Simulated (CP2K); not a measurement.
# B3LYP/6-31G(d) (spherical functions) run of HNO (nitroxyl)

What is the energy change on altering one bond length of HNO (nitroxyl) at B3LYP/6-31G* (spherical functions)? 

Program for the calculation: CP2K 2026.2.

1 further run of the same task is left out (set aside as unsound or not needed).

**Experimental background.**

NIST CCCBDB quotes, for the gas: dipole moment 1.67 D.

The results are compared with them further down.

## (1) Starting point

HNO: 3 atoms, total charge 0, spin state singlet. SMILES: `N=O`. The shape is that of a PBE0-D4/def2-TZVP optimisation.

Bond lengths: N1–O2 1.190 Å, N1–H3 1.063 Å. Angles: O2–N1–H3 108.9°.

## (2) The energy at B3LYP/6-31G(d) (spherical functions)

The input, molecule.xyz:

```xyz
3

N     -0.283700     0.312790    -0.117160
O      0.755300     0.397200     0.456500
H     -0.471600    -0.709980    -0.339350
```

The input, gas.inp:

```
&global
  project_name gas
  run_type ENERGY
  print_level MEDIUM
&end global
&force_eval
  method QS
  &dft
    basis_set_file_name ./6_31gs.basis
    potential_file_name POTENTIAL
    ! Quickstep
    &qs
      method GAPW
      eps_default 1.0E-10
    &end qs
    &mgrid
      cutoff 280
      rel_cutoff 50
      ngrids 4
    &end mgrid
    &poisson
      periodic NONE
      poisson_solver WAVELET
    &end poisson
    ! SCF settings
    &scf
      scf_guess ATOMIC
      eps_scf 1.0E-07
      max_scf 100
      added_mos 3
      &diagonalization
        algorithm STANDARD
      &end diagonalization
      &mixing
        method DIRECT_P_MIXING
        alpha 0.4
      &end mixing
    &end scf
    ! functional
    &xc
      &xc_functional
        &hyb_gga_xc_b3lyp
        &end hyb_gga_xc_b3lyp
      &end xc_functional
      ! exact exchange
      &hf
        fraction 0.2
        &screening
          eps_schwarz 1.0E-10
        &end screening
        &memory
          max_memory 1050
        &end memory
      &end hf
    &end xc
    ! extra output
    &print
      &moments
        periodic F
        reference COM
        max_moment 1
      &end moments
      &mo ON
        energies T
        occupation_numbers T
        ndigits 6
        &each
          qs_scf 0
        &end each
        add_last NUMERIC
      &end mo
      &lowdin ON
      &end lowdin
      &hirshfeld OFF
      &end hirshfeld
    &end print
  &end dft
  &subsys
    &cell
      abc 11.2 11.2 11.2
      periodic NONE
    &end cell
    &topology
      coord_file_name molecule.xyz
      coord_file_format XYZ
      &center_coordinates
      &end center_coordinates
    &end topology
    &kind N
      basis_set 6-31Gs
      potential ALL
      lebedev_grid 194
      radial_grid 100
    &end kind
    &kind O
      basis_set 6-31Gs
      potential ALL
      lebedev_grid 194
      radial_grid 100
    &end kind
    &kind H
      basis_set 6-31Gs
      potential ALL
      lebedev_grid 194
      radial_grid 100
    &end kind
  &end subsys
&end force_eval
```

Run with:

```
$ OMP_NUM_THREADS=1 cp2k.psmp -i gas.inp -o gas.out
```

Log, shortened:

```text
CP2K| version string:                                       CP2K version 2026.2
[...]
 GLOBAL| Method name                                                        CP2K
[...]
 GLOBAL| Run type                                                         ENERGY
[...]
 DFT| Spin restricted Kohn-Sham (RKS) calculation                            RKS
 DFT| Multiplicity                                                             1
[...]
 DFT| Charge                                                                   0
[...]
 FUNCTIONAL| HYB_GGA_XC_B3LYP:
[...]
 QS| Method:                                                                GAPW
[...]
 QS| Density cutoff [a.u.]:                                                140.0
[...]
 QS| Relative density cutoff [a.u.]:                                        25.0
[...]
                             - Atoms:                                          3
[...]
                             - Spherical basis functions:                     30
[...]
 Number of electrons:                                                         16
[...]
     1 P_Mix/Diag. 0.40E+00    2.0     0.40675231      -130.7713020774 -1.31E+02
[...]
    13 DIIS/Diag.  0.16E-06    1.1     0.00000008      -130.4641886415 -4.83E-13
  *** SCF run converged in    13 steps ***
[...]
  Overlap energy of the core charge distribution:               0.00000012547819
  Self energy of the core charge distribution:               -122.12017092992252
  Core Hamiltonian energy:                                    -13.44306677338666
  Hartree energy:                                              37.99888449973464
  Exchange-correlation energy:                                 -5.21218453150713
  Hartree-Fock Exchange energy:                                -3.01614784515798
[...]
                     Mulliken Population Analysis
 #  Atom  Element  Kind  Atomic population                           Net charge
       1     N        1          7.058141                             -0.058141
       2     O        2          8.215225                             -0.215225
       3     H        3          0.726634                              0.273366
 # Total charge                             16.000000                  0.000000
[...]
  Dipole moment [Debye]
    X= -0.5836177E+00 Y= -0.1431348E+01 Z= -0.4849955E+00  Total=      1.6200574
 ENERGY| Total FORCE_EVAL ( QS ) energy [hartree]           -130.464188641548020
[...]
```

Wall time 16 s (1 thread of Arm Neoverse V2, shared host); peak memory 0.77 GiB.

## (3) The distorted shape at the same level

The input, run.inp:

```
&global
 project run
 run_type ENERGY
 print_level MEDIUM
&end

&force_eval
 method Quickstep
 &dft
  basis_set_file_name ./6_31gs.basis
  potential_file_name POTENTIAL
  # Quickstep
  &qs
   method GAPW
   eps_default 1.0E-10
  &end
  &mgrid
   cutoff 280
   rel_cutoff 50
   ngrids 4
  &end
  &poisson
   periodic NONE
   poisson_solver WAVELET
  &end
  # self-consistent field
  &scf
   scf_guess ATOMIC
   eps_scf 1.0E-07
   max_scf 80
   added_mos 10
   &diagonalization
    algorithm STANDARD
   &end
   &mixing
    method DIRECT_P_MIXING
    alpha 0.4
   &end
  &end
  &xc
   &xc_functional
    &hyb_gga_xc_b3lyp
    &end
   &end
   &hf
    fraction 0.2
    &screening
     eps_schwarz 1.0E-10
    &end
    &memory
     max_memory 1050
    &end
   &end
  &end
  # extra output
  &print
   &moments
    periodic F
    reference COM
    max_moment 1
   &end
   &mo ON
    energies T
    occupation_numbers T
    ndigits 6
    &each
     qs_scf 0
    &end
    add_last NUMERIC
   &end
   &lowdin ON
   &end
   &hirshfeld OFF
   &end
  &end
 &end
 # atoms, cell and kinds
 &subsys
  # vacuum box
  &cell
   abc 11.4 11.4 11.4
   periodic NONE
  &end
  &coord
   N     -0.227324     0.619652    -0.050496
   O      0.811676     0.704062     0.523164
   H     -0.471600    -0.709980    -0.339350
  &end
  &topology
   &center_coordinates
   &end
  &end
  &kind N
   basis_set 6-31Gs
   potential ALL
   lebedev_grid 194
   radial_grid 100
  &end
  &kind O
   basis_set 6-31Gs
   potential ALL
   lebedev_grid 194
   radial_grid 100
  &end
  &kind H
   basis_set 6-31Gs
   potential ALL
   lebedev_grid 194
   radial_grid 100
  &end
 &end
&end
```

Run with:

```
$ OMP_NUM_THREADS=1 cp2k.psmp -i run.inp -o run.out
```

Log, shortened:

```text
CP2K| version string:                                       CP2K version 2026.2
[...]
 GLOBAL| Method name                                                        CP2K
[...]
 GLOBAL| Run type                                                         ENERGY
[...]
 DFT| Spin restricted Kohn-Sham (RKS) calculation                            RKS
 DFT| Multiplicity                                                             1
[...]
 DFT| Charge                                                                   0
[...]
 FUNCTIONAL| HYB_GGA_XC_B3LYP:
[...]
 QS| Method:                                                                GAPW
[...]
 QS| Density cutoff [a.u.]:                                                140.0
[...]
 QS| Relative density cutoff [a.u.]:                                        25.0
[...]
                             - Atoms:                                          3
[...]
                             - Spherical basis functions:                     30
[...]
 Number of electrons:                                                         16
[...]
     1 P_Mix/Diag. 0.40E+00    2.0     0.35614256      -130.6375738184 -1.31E+02
[...]
    14 DIIS/Diag.  0.22E-06    1.1     0.00000008      -130.4417276521 -1.14E-13
  *** SCF run converged in    14 steps ***
[...]
  Overlap energy of the core charge distribution:               0.00000008729302
  Self energy of the core charge distribution:               -122.12017092992252
  Core Hamiltonian energy:                                    -13.76629261282945
  Hartree energy:                                              38.26727913321213
  Exchange-correlation energy:                                 -5.13037201507200
  Hartree-Fock Exchange energy:                                -2.98778054767498
[...]
                     Mulliken Population Analysis
 #  Atom  Element  Kind  Atomic population                           Net charge
       1     N        1          6.958675                              0.041325
       2     O        2          8.151180                             -0.151180
       3     H        3          0.890145                              0.109855
 # Total charge                             16.000000                  0.000000
[...]
  Dipole moment [Debye]
    X= -0.2237317E+00 Y= -0.6218877E+00 Z= -0.1944781E+00  Total=      0.6889281
 ENERGY| Total FORCE_EVAL ( QS ) energy [hartree]           -130.441727652092538
[...]
```

It took 17 s on 1 thread of Arm Neoverse V2, shared host; peak memory 0.77 GiB.

## (4) Outcome

Level: B3LYP/6-31G* (spherical functions).

```
                                                         quantity          value
                                        first shape: total energy  -130.46419 Eh
                                       first shape: dipole moment         1.62 D
                                         first shape: HOMO energy       -6.48 eV
                                         first shape: LUMO energy       -2.69 eV
                                       first shape: HOMO–LUMO gap        3.78 eV
                                    distorted shape: total energy  -130.44173 Eh
                                   distorted shape: dipole moment         0.69 D
                                     distorted shape: HOMO energy       -6.78 eV
                                     distorted shape: LUMO energy       -3.05 eV
                                   distorted shape: HOMO–LUMO gap        3.73 eV
energy change with the N1–H3 bond stretched from 1.063 to 1.382 Å       0.611 eV
```

With the N1–H3 bond stretched from 1.063 to 1.382 Å the energy rises by 0.61 eV (59.0 kJ/mol). The first shape isn't relaxed at this level, so the change isn't measured from a minimum. Experiment gives 1.67 D for the dipole moment (NIST CCCBDB), so the computed value is 0.05 D (3.0 %) too low.
